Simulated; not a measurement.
# AlSiH₅ (singlet): PBE0, B3LYP, CAM-B3LYP over a scan of the distance Al1–H4 along a hydrogen transfer, cc-pVDZ, part 2 of 3

Gaussian basis; cc-pVDZ, all electrons in the functionals.

## Step 10: PBE0, 2.391 Å

Contents of in.yaml:

```yaml
crystal:
  periodic: [false, false, false]
  atoms:
    - {symbol: Al, position_ang: [-1.952593, 0.029322, 0.000000]}
    - {symbol: H, position_ang: [-2.745517, 1.402706, 0.000000]}
    - {symbol: H, position_ang: [-2.745517, -1.344062, 0.000000]}
    - {symbol: H, position_ang: [0.438407, 0.029322, 0.000000]}
    - {symbol: Si, position_ang: [1.878407, 0.029322, 0.000000]}
    - {symbol: H, position_ang: [2.490587, -0.844962, 1.090012]}
    - {symbol: H, position_ang: [2.490587, -0.844962, -1.090012]}
basis:
  gaussian: {orbitals: cc-pVDZ}
magnetization: {spin_polarized: true, initial_magnetization: 0}
hamiltonian: {xc: {name: PBE0}}
output: {orbitals: {seedname: orbitals}}
```

The run is started by

```console
$ dft run in.yaml --threads 1 --pin off --events-out ev --progress --plain --max-ram 2393MiB
```

The log of the run (excerpt; [...] marks lines left out):

```text
Functional definition: PBE0
  name "PBE0"
  cite "Adamo & Barone, J. Chem. Phys. 110, 6158 (1999) doi:10.1063/1.478522"
  cite "Perdew, Burke & Ernzerhof, Phys. Rev. Lett. 77, 3865 (1996) doi:10.1103/PhysRevLett.77.3865"
  parent pbe
[...]
577 factors; integrals over basis functions are off by at most 1.3e-3 eV
[...]
mean field -14545.16675288 eV, -534.5250191003 hartree, gradient 2.6e-5 eV, S^2 0.741374; 4 other end points of the search recorded, 0 dependent functions left out
reference -14545.16678836 eV, -534.5250204039 hartree; 16, 16 occupied and 45, 45 virtual orbitals, 577 factors
Total energy: -14545.16678836 eV, -534.5250204039 hartree
```

It took 2.9 s on 1 thread of AMD EPYC 9R45, shared host.

From the report: ⟨S²⟩ of the determinant 0.741 (pure singlet: 0.00). The determinant is far from a pure spin state, so its energy mixes those of several spin states (harmless only where they are near-degenerate, as at dissociation).

From 1.931 Å: +40.5 kJ/mol.

## Step 11: B3LYP, 1.475 Å

Contents of in.yaml:

```yaml
crystal:
  periodic: [false, false, false]
  atoms:
    - {symbol: Al, position_ang: [-1.937233, 0.029322, 0.000000]}
    - {symbol: H, position_ang: [-2.730156, 1.402706, 0.000000]}
    - {symbol: H, position_ang: [-2.730157, -1.344062, 0.000000]}
    - {symbol: H, position_ang: [-0.462233, 0.029322, 0.000000]}
    - {symbol: Si, position_ang: [1.893767, 0.029322, 0.000000]}
    - {symbol: H, position_ang: [2.505948, -0.844962, 1.090012]}
    - {symbol: H, position_ang: [2.505948, -0.844962, -1.090012]}
basis:
  gaussian: {orbitals: cc-pVDZ}
magnetization: {spin_polarized: true, initial_magnetization: 0}
hamiltonian: {xc: {name: B3LYP}}
```

The command is unchanged.

The log of the run (excerpt; [...] marks lines left out):

```text
Functional definition: B3LYP
  name "B3LYP"
  cite "Stephens, Devlin, Chabalowski & Frisch, J. Phys. Chem. 98, 11623 (1994) doi:10.1021/j100096a001"
  cite "Becke, Phys. Rev. A 38, 3098 (1988) doi:10.1103/PhysRevA.38.3098"
  cite "Lee, Yang & Parr, Phys. Rev. B 37, 785 (1988) doi:10.1103/PhysRevB.37.785"
  cite "Vosko, Wilk & Nusair, Can. J. Phys. 58, 1200 (1980) doi:10.1139/p80-159"
[...]
579 factors; integrals over basis functions are off by at most 1.1e-3 eV
[...]
mean field -14553.78876214 eV, -534.8418720964 hartree, gradient 6.0e-6 eV, S^2 0.000000; 1 other end points of the search recorded, 0 dependent functions left out
reference -14553.78905098 eV, -534.8418827109 hartree; 16, 16 occupied and 45, 45 virtual orbitals, 579 factors
Total energy: -14553.78905098 eV, -534.8418827109 hartree
```

Wall time 1.2 s (1 thread of AMD EPYC 9R45, shared host).

From the report: ⟨S²⟩ of the determinant 0.000 (pure singlet: 0.00).

## Step 12: B3LYP, 1.586 Å

Contents of in.yaml:

```yaml
crystal:
  periodic: [false, false, false]
  atoms:
    - {symbol: Al, position_ang: [-1.939092, 0.029322, 0.000000]}
    - {symbol: H, position_ang: [-2.732015, 1.402706, 0.000000]}
    - {symbol: H, position_ang: [-2.732016, -1.344062, 0.000000]}
    - {symbol: H, position_ang: [-0.353244, 0.029322, 0.000000]}
    - {symbol: Si, position_ang: [1.891908, 0.029322, 0.000000]}
    - {symbol: H, position_ang: [2.504089, -0.844962, 1.090012]}
    - {symbol: H, position_ang: [2.504089, -0.844962, -1.090012]}
basis:
  gaussian: {orbitals: cc-pVDZ}
magnetization: {spin_polarized: true, initial_magnetization: 0}
hamiltonian: {xc: {name: B3LYP}}
```

Launched as before.

The log of the run (excerpt; [...] marks lines left out):

```text
Functional definition: B3LYP
  name "B3LYP"
  cite "Stephens, Devlin, Chabalowski & Frisch, J. Phys. Chem. 98, 11623 (1994) doi:10.1021/j100096a001"
  cite "Becke, Phys. Rev. A 38, 3098 (1988) doi:10.1103/PhysRevA.38.3098"
  cite "Lee, Yang & Parr, Phys. Rev. B 37, 785 (1988) doi:10.1103/PhysRevB.37.785"
  cite "Vosko, Wilk & Nusair, Can. J. Phys. 58, 1200 (1980) doi:10.1139/p80-159"
[...]
579 factors; integrals over basis functions are off by at most 1.3e-3 eV
[...]
mean field -14553.92134240 eV, -534.8467443311 hartree, gradient 1.4e-5 eV, S^2 0.000000; 1 other end points of the search recorded, 0 dependent functions left out
reference -14553.92163096 eV, -534.8467549352 hartree; 16, 16 occupied and 45, 45 virtual orbitals, 579 factors
Total energy: -14553.92163096 eV, -534.8467549352 hartree
```

Run time: 1.1 s. Hardware: 1 thread of AMD EPYC 9R45, shared host.

From the report: ⟨S²⟩ of the determinant 0.000 (pure singlet: 0.00).

## Step 13: B3LYP, 1.701 Å

Contents of in.yaml:

```yaml
crystal:
  periodic: [false, false, false]
  atoms:
    - {symbol: Al, position_ang: [-1.941023, 0.029322, 0.000000]}
    - {symbol: H, position_ang: [-2.733946, 1.402706, 0.000000]}
    - {symbol: H, position_ang: [-2.733947, -1.344062, 0.000000]}
    - {symbol: H, position_ang: [-0.240023, 0.029322, 0.000000]}
    - {symbol: Si, position_ang: [1.889977, 0.029322, 0.000000]}
    - {symbol: H, position_ang: [2.502158, -0.844962, 1.090012]}
    - {symbol: H, position_ang: [2.502158, -0.844962, -1.090012]}
basis:
  gaussian: {orbitals: cc-pVDZ}
magnetization: {spin_polarized: true, initial_magnetization: 0}
hamiltonian: {xc: {name: B3LYP}}
```

Same command.

The log of the run (excerpt; [...] marks lines left out):

```text
Functional definition: B3LYP
  name "B3LYP"
  cite "Stephens, Devlin, Chabalowski & Frisch, J. Phys. Chem. 98, 11623 (1994) doi:10.1021/j100096a001"
  cite "Becke, Phys. Rev. A 38, 3098 (1988) doi:10.1103/PhysRevA.38.3098"
  cite "Lee, Yang & Parr, Phys. Rev. B 37, 785 (1988) doi:10.1103/PhysRevB.37.785"
  cite "Vosko, Wilk & Nusair, Can. J. Phys. 58, 1200 (1980) doi:10.1139/p80-159"
[...]
579 factors; integrals over basis functions are off by at most 1.5e-3 eV
[...]
mean field -14553.91243483 eV, -534.8464169838 hartree, gradient 1.8e-5 eV, S^2 0.000000; 1 other end points of the search recorded, 0 dependent functions left out
reference -14553.91272282 eV, -534.8464275673 hartree; 16, 16 occupied and 45, 45 virtual orbitals, 579 factors
Total energy: -14553.91272282 eV, -534.8464275673 hartree
```

It took 1.1 s on 1 thread of AMD EPYC 9R45, shared host.

From the report: ⟨S²⟩ of the determinant 0.000 (pure singlet: 0.00).

## Step 14: B3LYP, 1.816 Å

Contents of in.yaml:

```yaml
crystal:
  periodic: [false, false, false]
  atoms:
    - {symbol: Al, position_ang: [-1.942951, 0.029322, 0.000000]}
    - {symbol: H, position_ang: [-2.735874, 1.402706, 0.000000]}
    - {symbol: H, position_ang: [-2.735875, -1.344062, 0.000000]}
    - {symbol: H, position_ang: [-0.126951, 0.029322, 0.000000]}
    - {symbol: Si, position_ang: [1.888049, 0.029322, 0.000000]}
    - {symbol: H, position_ang: [2.500229, -0.844962, 1.090012]}
    - {symbol: H, position_ang: [2.500229, -0.844962, -1.090012]}
basis:
  gaussian: {orbitals: cc-pVDZ}
magnetization: {spin_polarized: true, initial_magnetization: 0}
hamiltonian: {xc: {name: B3LYP}}
```

Launched as before.

The log of the run (excerpt; [...] marks lines left out):

```text
Functional definition: B3LYP
  name "B3LYP"
  cite "Stephens, Devlin, Chabalowski & Frisch, J. Phys. Chem. 98, 11623 (1994) doi:10.1021/j100096a001"
  cite "Becke, Phys. Rev. A 38, 3098 (1988) doi:10.1103/PhysRevA.38.3098"
  cite "Lee, Yang & Parr, Phys. Rev. B 37, 785 (1988) doi:10.1103/PhysRevB.37.785"
  cite "Vosko, Wilk & Nusair, Can. J. Phys. 58, 1200 (1980) doi:10.1139/p80-159"
[...]
579 factors; integrals over basis functions are off by at most 1.6e-3 eV
[...]
mean field -14553.82519685 eV, -534.8432110473 hartree, gradient 6.7e-6 eV, S^2 0.000000; 1 other end points of the search recorded, 0 dependent functions left out
reference -14553.82548400 eV, -534.8432215998 hartree; 16, 16 occupied and 45, 45 virtual orbitals, 579 factors
Total energy: -14553.82548400 eV, -534.8432215998 hartree
```

Wall time 1.2 s (1 thread of AMD EPYC 9R45, shared host).

From the report: ⟨S²⟩ of the determinant 0.000 (pure singlet: 0.00).

## Step 15: B3LYP, 1.931 Å

Contents of in.yaml:

```yaml
crystal:
  periodic: [false, false, false]
  atoms:
    - {symbol: Al, position_ang: [-1.944879, 0.029322, 0.000000]}
    - {symbol: H, position_ang: [-2.737803, 1.402706, 0.000000]}
    - {symbol: H, position_ang: [-2.737803, -1.344062, 0.000000]}
    - {symbol: H, position_ang: [-0.013879, 0.029322, 0.000000]}
    - {symbol: Si, position_ang: [1.886121, 0.029322, 0.000000]}
    - {symbol: H, position_ang: [2.498301, -0.844962, 1.090012]}
    - {symbol: H, position_ang: [2.498301, -0.844962, -1.090012]}
basis:
  gaussian: {orbitals: cc-pVDZ}
magnetization: {spin_polarized: true, initial_magnetization: 0}
hamiltonian: {xc: {name: B3LYP}}
```

Same command.

The log of the run (excerpt; [...] marks lines left out):

```text
Functional definition: B3LYP
  name "B3LYP"
  cite "Stephens, Devlin, Chabalowski & Frisch, J. Phys. Chem. 98, 11623 (1994) doi:10.1021/j100096a001"
  cite "Becke, Phys. Rev. A 38, 3098 (1988) doi:10.1103/PhysRevA.38.3098"
  cite "Lee, Yang & Parr, Phys. Rev. B 37, 785 (1988) doi:10.1103/PhysRevB.37.785"
  cite "Vosko, Wilk & Nusair, Can. J. Phys. 58, 1200 (1980) doi:10.1139/p80-159"
[...]
580 factors; integrals over basis functions are off by at most 1.6e-3 eV
[...]
mean field -14553.70821535 eV, -534.8389120564 hartree, gradient 9.3e-6 eV, S^2 0.000000; 1 other end points of the search recorded, 0 dependent functions left out
reference -14553.70850146 eV, -534.8389225708 hartree; 16, 16 occupied and 45, 45 virtual orbitals, 580 factors
Total energy: -14553.70850146 eV, -534.8389225708 hartree
```

It took 1.3 s on 1 thread of AMD EPYC 9R45, shared host.

From the report: ⟨S²⟩ of the determinant 0.000 (pure singlet: 0.00).

## Step 16: B3LYP, 2.046 Å

Contents of in.yaml:

```yaml
crystal:
  periodic: [false, false, false]
  atoms:
    - {symbol: Al, position_ang: [-1.946808, 0.029322, 0.000000]}
    - {symbol: H, position_ang: [-2.739731, 1.402706, 0.000000]}
    - {symbol: H, position_ang: [-2.739732, -1.344062, 0.000000]}
    - {symbol: H, position_ang: [0.099192, 0.029322, 0.000000]}
    - {symbol: Si, position_ang: [1.884192, 0.029322, 0.000000]}
    - {symbol: H, position_ang: [2.496372, -0.844962, 1.090012]}
    - {symbol: H, position_ang: [2.496372, -0.844962, -1.090012]}
basis:
  gaussian: {orbitals: cc-pVDZ}
magnetization: {spin_polarized: true, initial_magnetization: 0}
hamiltonian: {xc: {name: B3LYP}}
```

Launched as before.

The log of the run (excerpt; [...] marks lines left out):

```text
Functional definition: B3LYP
  name "B3LYP"
  cite "Stephens, Devlin, Chabalowski & Frisch, J. Phys. Chem. 98, 11623 (1994) doi:10.1021/j100096a001"
  cite "Becke, Phys. Rev. A 38, 3098 (1988) doi:10.1103/PhysRevA.38.3098"
  cite "Lee, Yang & Parr, Phys. Rev. B 37, 785 (1988) doi:10.1103/PhysRevB.37.785"
  cite "Vosko, Wilk & Nusair, Can. J. Phys. 58, 1200 (1980) doi:10.1139/p80-159"
[...]
579 factors; integrals over basis functions are off by at most 1.5e-3 eV
[...]
mean field -14553.58723795 eV, -534.8344662190 hartree, gradient 3.4e-6 eV, S^2 0.000000; 1 other end points of the search recorded, 0 dependent functions left out
reference -14553.58752304 eV, -534.8344766958 hartree; 16, 16 occupied and 45, 45 virtual orbitals, 579 factors
Total energy: -14553.58752304 eV, -534.8344766958 hartree
```

Wall time 1.6 s (1 thread of AMD EPYC 9R45, shared host).

From the report: ⟨S²⟩ of the determinant 0.000 (pure singlet: 0.00).

From 1.931 Å: +11.7 kJ/mol.

## Step 17: B3LYP, 2.161 Å

Contents of in.yaml:

```yaml
crystal:
  periodic: [false, false, false]
  atoms:
    - {symbol: Al, position_ang: [-1.948736, 0.029322, 0.000000]}
    - {symbol: H, position_ang: [-2.741660, 1.402706, 0.000000]}
    - {symbol: H, position_ang: [-2.741660, -1.344062, 0.000000]}
    - {symbol: H, position_ang: [0.212264, 0.029322, 0.000000]}
    - {symbol: Si, position_ang: [1.882264, 0.029322, 0.000000]}
    - {symbol: H, position_ang: [2.494444, -0.844962, 1.090012]}
    - {symbol: H, position_ang: [2.494444, -0.844962, -1.090012]}
basis:
  gaussian: {orbitals: cc-pVDZ}
magnetization: {spin_polarized: true, initial_magnetization: 0}
hamiltonian: {xc: {name: B3LYP}}
```

The command is unchanged.

The log of the run (excerpt; [...] marks lines left out):

```text
Functional definition: B3LYP
  name "B3LYP"
  cite "Stephens, Devlin, Chabalowski & Frisch, J. Phys. Chem. 98, 11623 (1994) doi:10.1021/j100096a001"
  cite "Becke, Phys. Rev. A 38, 3098 (1988) doi:10.1103/PhysRevA.38.3098"
  cite "Lee, Yang & Parr, Phys. Rev. B 37, 785 (1988) doi:10.1103/PhysRevB.37.785"
  cite "Vosko, Wilk & Nusair, Can. J. Phys. 58, 1200 (1980) doi:10.1139/p80-159"
[...]
578 factors; integrals over basis functions are off by at most 1.3e-3 eV
[...]
mean field -14553.47396621 eV, -534.8303035591 hartree, gradient 6.0e-6 eV, S^2 0.211242; 4 other end points of the search recorded, 0 dependent functions left out
reference -14553.47425101 eV, -534.8303140253 hartree; 16, 16 occupied and 45, 45 virtual orbitals, 578 factors
Total energy: -14553.47425101 eV, -534.8303140253 hartree
```

Run time: 1.9 s. Hardware: 1 thread of AMD EPYC 9R45, shared host.

From the report: ⟨S²⟩ of the determinant 0.211 (pure singlet: 0.00).

From 1.931 Å: +22.6 kJ/mol.

## Step 18: B3LYP, 2.276 Å

Contents of in.yaml:

```yaml
crystal:
  periodic: [false, false, false]
  atoms:
    - {symbol: Al, position_ang: [-1.950665, 0.029322, 0.000000]}
    - {symbol: H, position_ang: [-2.743588, 1.402706, 0.000000]}
    - {symbol: H, position_ang: [-2.743589, -1.344062, 0.000000]}
    - {symbol: H, position_ang: [0.325335, 0.029322, 0.000000]}
    - {symbol: Si, position_ang: [1.880335, 0.029322, 0.000000]}
    - {symbol: H, position_ang: [2.492516, -0.844962, 1.090012]}
    - {symbol: H, position_ang: [2.492515, -0.844962, -1.090012]}
basis:
  gaussian: {orbitals: cc-pVDZ}
magnetization: {spin_polarized: true, initial_magnetization: 0}
hamiltonian: {xc: {name: B3LYP}}
```

Launched as before.

The log of the run (excerpt; [...] marks lines left out):

```text
Functional definition: B3LYP
  name "B3LYP"
  cite "Stephens, Devlin, Chabalowski & Frisch, J. Phys. Chem. 98, 11623 (1994) doi:10.1021/j100096a001"
  cite "Becke, Phys. Rev. A 38, 3098 (1988) doi:10.1103/PhysRevA.38.3098"
  cite "Lee, Yang & Parr, Phys. Rev. B 37, 785 (1988) doi:10.1103/PhysRevB.37.785"
  cite "Vosko, Wilk & Nusair, Can. J. Phys. 58, 1200 (1980) doi:10.1139/p80-159"
[...]
578 factors; integrals over basis functions are off by at most 1.2e-3 eV
[...]
mean field -14553.37170580 eV, -534.8265455584 hartree, gradient 2.8e-5 eV, S^2 0.462504; 5 other end points of the search recorded, 0 dependent functions left out
reference -14553.37199091 eV, -534.8265560361 hartree; 16, 16 occupied and 45, 45 virtual orbitals, 578 factors
Total energy: -14553.37199091 eV, -534.8265560361 hartree
```

Wall time 2.6 s (1 thread of AMD EPYC 9R45, shared host).

From the report: ⟨S²⟩ of the determinant 0.463 (pure singlet: 0.00).

From 1.931 Å: +32.5 kJ/mol.

## Step 19: B3LYP, 2.391 Å

Contents of in.yaml:

```yaml
crystal:
  periodic: [false, false, false]
  atoms:
    - {symbol: Al, position_ang: [-1.952593, 0.029322, 0.000000]}
    - {symbol: H, position_ang: [-2.745517, 1.402706, 0.000000]}
    - {symbol: H, position_ang: [-2.745517, -1.344062, 0.000000]}
    - {symbol: H, position_ang: [0.438407, 0.029322, 0.000000]}
    - {symbol: Si, position_ang: [1.878407, 0.029322, 0.000000]}
    - {symbol: H, position_ang: [2.490587, -0.844962, 1.090012]}
    - {symbol: H, position_ang: [2.490587, -0.844962, -1.090012]}
basis:
  gaussian: {orbitals: cc-pVDZ}
magnetization: {spin_polarized: true, initial_magnetization: 0}
hamiltonian: {xc: {name: B3LYP}}
```

The command is unchanged.

The log of the run (excerpt; [...] marks lines left out):

```text
Functional definition: B3LYP
  name "B3LYP"
  cite "Stephens, Devlin, Chabalowski & Frisch, J. Phys. Chem. 98, 11623 (1994) doi:10.1021/j100096a001"
  cite "Becke, Phys. Rev. A 38, 3098 (1988) doi:10.1103/PhysRevA.38.3098"
  cite "Lee, Yang & Parr, Phys. Rev. B 37, 785 (1988) doi:10.1103/PhysRevB.37.785"
  cite "Vosko, Wilk & Nusair, Can. J. Phys. 58, 1200 (1980) doi:10.1139/p80-159"
[...]
577 factors; integrals over basis functions are off by at most 1.3e-3 eV
[...]
mean field -14553.19433653 eV, -534.8200273579 hartree, gradient 5.7e-5 eV, S^2 0.640928; 5 other end points of the search recorded, 0 dependent functions left out
reference -14553.19462193 eV, -534.8200378462 hartree; 16, 16 occupied and 45, 45 virtual orbitals, 577 factors
Total energy: -14553.19462193 eV, -534.8200378462 hartree
```

Wall time 2.9 s (1 thread of AMD EPYC 9R45, shared host).

From the report: ⟨S²⟩ of the determinant 0.641 (pure singlet: 0.00). The determinant is far from a pure spin state, so its energy mixes those of several spin states (harmless only where they are near-degenerate, as at dissociation).

From 1.931 Å: +49.6 kJ/mol.

## Step 20: CAM-B3LYP, 1.475 Å

Contents of in.yaml:

```yaml
crystal:
  periodic: [false, false, false]
  atoms:
    - {symbol: Al, position_ang: [-1.937233, 0.029322, 0.000000]}
    - {symbol: H, position_ang: [-2.730156, 1.402706, 0.000000]}
    - {symbol: H, position_ang: [-2.730157, -1.344062, 0.000000]}
    - {symbol: H, position_ang: [-0.462233, 0.029322, 0.000000]}
    - {symbol: Si, position_ang: [1.893767, 0.029322, 0.000000]}
    - {symbol: H, position_ang: [2.505948, -0.844962, 1.090012]}
    - {symbol: H, position_ang: [2.505948, -0.844962, -1.090012]}
basis:
  gaussian: {orbitals: cc-pVDZ}
magnetization: {spin_polarized: true, initial_magnetization: 0}
hamiltonian: {xc: {name: CAM-B3LYP}}
```

Same command.

The log of the run (excerpt; [...] marks lines left out):

```text
Functional definition: CAM-B3LYP
  name "CAM-B3LYP"
  cite "Yanai, Tew & Handy, Chem. Phys. Lett. 393, 51 (2004) doi:10.1016/j.cplett.2004.06.011"
  cite "Iikura, Tsuneda, Yanai & Hirao, J. Chem. Phys. 115, 3540 (2001) doi:10.1063/1.1383587"
  cite "Becke, Phys. Rev. A 38, 3098 (1988) doi:10.1103/PhysRevA.38.3098"
  cite "Lee, Yang & Parr, Phys. Rev. B 37, 785 (1988) doi:10.1103/PhysRevB.37.785"
[...]
579 factors; integrals over basis functions are off by at most 1.1e-3 eV
245 factors; integrals over basis functions are off by at most 1.3e-5 eV
[...]
mean field -14552.40580376 eV, -534.7910493134 hartree, gradient 1.9e-5 eV, S^2 0.000000; 1 other end points of the search recorded, 0 dependent functions left out
reference -14552.40594457 eV, -534.7910544879 hartree; 16, 16 occupied and 45, 45 virtual orbitals, 579 factors
Total energy: -14552.40594457 eV, -534.7910544879 hartree
```

It took 1.6 s on 1 thread of AMD EPYC 9R45, shared host.

From the report: ⟨S²⟩ of the determinant 0.000 (pure singlet: 0.00).

## Step 21: CAM-B3LYP, 1.586 Å

Contents of in.yaml:

```yaml
crystal:
  periodic: [false, false, false]
  atoms:
    - {symbol: Al, position_ang: [-1.939092, 0.029322, 0.000000]}
    - {symbol: H, position_ang: [-2.732015, 1.402706, 0.000000]}
    - {symbol: H, position_ang: [-2.732016, -1.344062, 0.000000]}
    - {symbol: H, position_ang: [-0.353244, 0.029322, 0.000000]}
    - {symbol: Si, position_ang: [1.891908, 0.029322, 0.000000]}
    - {symbol: H, position_ang: [2.504089, -0.844962, 1.090012]}
    - {symbol: H, position_ang: [2.504089, -0.844962, -1.090012]}
basis:
  gaussian: {orbitals: cc-pVDZ}
magnetization: {spin_polarized: true, initial_magnetization: 0}
hamiltonian: {xc: {name: CAM-B3LYP}}
```

The command is unchanged.

The log of the run (excerpt; [...] marks lines left out):

```text
Functional definition: CAM-B3LYP
  name "CAM-B3LYP"
  cite "Yanai, Tew & Handy, Chem. Phys. Lett. 393, 51 (2004) doi:10.1016/j.cplett.2004.06.011"
  cite "Iikura, Tsuneda, Yanai & Hirao, J. Chem. Phys. 115, 3540 (2001) doi:10.1063/1.1383587"
  cite "Becke, Phys. Rev. A 38, 3098 (1988) doi:10.1103/PhysRevA.38.3098"
  cite "Lee, Yang & Parr, Phys. Rev. B 37, 785 (1988) doi:10.1103/PhysRevB.37.785"
[...]
579 factors; integrals over basis functions are off by at most 1.3e-3 eV
245 factors; integrals over basis functions are off by at most 1.6e-5 eV
[...]
mean field -14552.52069084 eV, -534.7952713356 hartree, gradient 2.2e-5 eV, S^2 0.000000; 1 other end points of the search recorded, 0 dependent functions left out
reference -14552.52083152 eV, -534.7952765055 hartree; 16, 16 occupied and 45, 45 virtual orbitals, 579 factors
Total energy: -14552.52083152 eV, -534.7952765055 hartree
```

Wall time 1.4 s (1 thread of AMD EPYC 9R45, shared host).

From the report: ⟨S²⟩ of the determinant 0.000 (pure singlet: 0.00).

## Step 22: CAM-B3LYP, 1.701 Å

Contents of in.yaml:

```yaml
crystal:
  periodic: [false, false, false]
  atoms:
    - {symbol: Al, position_ang: [-1.941023, 0.029322, 0.000000]}
    - {symbol: H, position_ang: [-2.733946, 1.402706, 0.000000]}
    - {symbol: H, position_ang: [-2.733947, -1.344062, 0.000000]}
    - {symbol: H, position_ang: [-0.240023, 0.029322, 0.000000]}
    - {symbol: Si, position_ang: [1.889977, 0.029322, 0.000000]}
    - {symbol: H, position_ang: [2.502158, -0.844962, 1.090012]}
    - {symbol: H, position_ang: [2.502158, -0.844962, -1.090012]}
basis:
  gaussian: {orbitals: cc-pVDZ}
magnetization: {spin_polarized: true, initial_magnetization: 0}
hamiltonian: {xc: {name: CAM-B3LYP}}
```

The command is unchanged.

The log of the run (excerpt; [...] marks lines left out):

```text
Functional definition: CAM-B3LYP
  name "CAM-B3LYP"
  cite "Yanai, Tew & Handy, Chem. Phys. Lett. 393, 51 (2004) doi:10.1016/j.cplett.2004.06.011"
  cite "Iikura, Tsuneda, Yanai & Hirao, J. Chem. Phys. 115, 3540 (2001) doi:10.1063/1.1383587"
  cite "Becke, Phys. Rev. A 38, 3098 (1988) doi:10.1103/PhysRevA.38.3098"
  cite "Lee, Yang & Parr, Phys. Rev. B 37, 785 (1988) doi:10.1103/PhysRevB.37.785"
[...]
579 factors; integrals over basis functions are off by at most 1.5e-3 eV
245 factors; integrals over basis functions are off by at most 1.6e-5 eV
[...]
mean field -14552.48726123 eV, -534.7940428201 hartree, gradient 2.5e-5 eV, S^2 0.000000; 1 other end points of the search recorded, 0 dependent functions left out
reference -14552.48740165 eV, -534.7940479803 hartree; 16, 16 occupied and 45, 45 virtual orbitals, 579 factors
Total energy: -14552.48740165 eV, -534.7940479803 hartree
```

It took 1.6 s on 1 thread of AMD EPYC 9R45, shared host.

From the report: ⟨S²⟩ of the determinant 0.000 (pure singlet: 0.00).

(Part 2 of 3 ends here.)
